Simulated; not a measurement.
CuAu (L1₀, in its primitive tetragonal cell of two atoms): measured values beside static-lattice DFT from the program (plane waves, PAW), each functional on its own relaxed cell.

Basis and source of the measured values:
- a: temperature not stated; as given in Niraj K. Nepal, Santosh Adhikari, Jefferson E. Bates et al., Physical review. B. (2019), arXiv:1905.09348
- c: temperature not stated; as given in arXiv:1607.02532
- ΔH_f: room temperature; 320 K; as given in Niraj K. Nepal, Santosh Adhikari, Jefferson E. Bates et al., Physical review. B. (2019), arXiv:1905.09348

| quantity | measured | PBE | r²SCAN |
|---|---|---|---|
| a (Å) | 2.800 | 2.877 | 2.879 |
| c (Å) | 3.670 | 3.623 | 3.504 |
| ΔH_f (eV/atom) | -0.09 | slightly weaker than r²SCAN's | -0.06 |

Where the basis is not the static lattice, differences also hold thermal and zero-point effects, which the calculations leave out.

Relaxed far from the usual cell of the phase: L1₀ CuAu with r²SCAN. All cells were relaxed under the symmetry of their starts (and spin orders); stability against distortions was not tested throughout. Named crystals with no word on spin ran without spin polarisation. Scalar-relativistic: spin–orbit coupling is off unless named, which matters more the heavier the elements.

Potentials: the earlier of the program's two PAW sets. The files were generated under PBE; for other functionals the program regenerates the frozen cores, and for LDA and PBEsol the local potential too.

The program is a plane-wave DFT code.

Formation energies count from the lowest solids of the elements computed at the same level, not from gases.
